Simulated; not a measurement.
We consider 1T (CdI2-type) ZrS₂, described by HSE06-D3(BJ) (PAW).

Run with plane-wave cutoff 500 eV, 12×12×4 k mesh (along the axes of the cell as run), gaussian smearing 0.02 eV, scalar-relativistic PAW data made under PBE.

Computed at the level's own relaxed cell.

Predict the equilibrium volume per atom, lattice parameter a and c axis length.


- equilibrium volume per atom: 21.37 Å³/atom
- lattice parameter a: 3.622 Å
- c axis length: 5.643 Å

Measured, for comparison: lattice constant a 3.662 Å (temperature not stated, not corrected to a static lattice; as tabulated in Björkman (2014), arXiv:1406.2436); lattice parameter c 5.805 Å (temperature not stated, zero-point anharmonic expansion removed (computed with revB86b-DF2); no thermal correction; as tabulated in Björkman (2014), arXiv:1406.2436). Computed (rounded) less measured: lattice constant a -1.1 %, lattice parameter c -2.8 %. A static lattice is as a rule a little smaller and stiffer than an uncorrected measurement, which narrows the difference in the lattice constant a and would widen misses of the other sign.

Computed values are for the static lattice.

Computing time: around 20 core-minutes (rough).
